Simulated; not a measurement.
In PBE in a plane-wave PAW code, CdCl$_{2}$ in the trigonal phase (R-3m; Cd on 3a, Cl on 6c) relaxes to a = 3.908 Å, c = 20.250 Å. Cd has 6 nearest neighbours from 2.67 Å (octahedral); Cl has 3 nearest neighbours from 2.67 Å (trigonal pyramidal). Its formation energy from the elements is -1.11 eV/atom, with no fitted shifts.

The Kohn–Sham gap is 3.65 eV (smallest direct gap 3.67 eV). The valence maximum lies at T and the conduction minimum at Γ. Electrons at the band edge weigh 0.41, 0.41, 0.64 mₑ (principal values).

Measured, for comparison: gap (eV) 5.70 [compiled measured gap; temperature not stated; as given in Manish Kothakonda, Aaron D. Kaplan, Eric B. Isaacs et al., ACS Materials Au (2022), arXiv:2208.02841] against 3.65 (no spin–orbit coupling). The calculation is for a static lattice.

The cell is a constructed one: a structure type filled with these elements; the Crystallography Open Database files this formula in space group No. 166, but the cells were not matched. Its standing as an ambient phase is unchecked. Symmetry was held in the PBE relaxation; its stability against distortions is not shown here. The volume lies over 15 % above that of the usual cell of this phase: another minimum, or an error of the functional. A crystal of weakly bound layers computed without a dispersion correction: the cell and the soft elastic constants depend strongly on that. The references are the lowest solids computed at this level, not always the standard phases (solids in place of the gases). Scalar-relativistic: spin–orbit coupling is off unless named, which matters more the heavier the elements.

Potentials: the later of the program's two PAW sets.
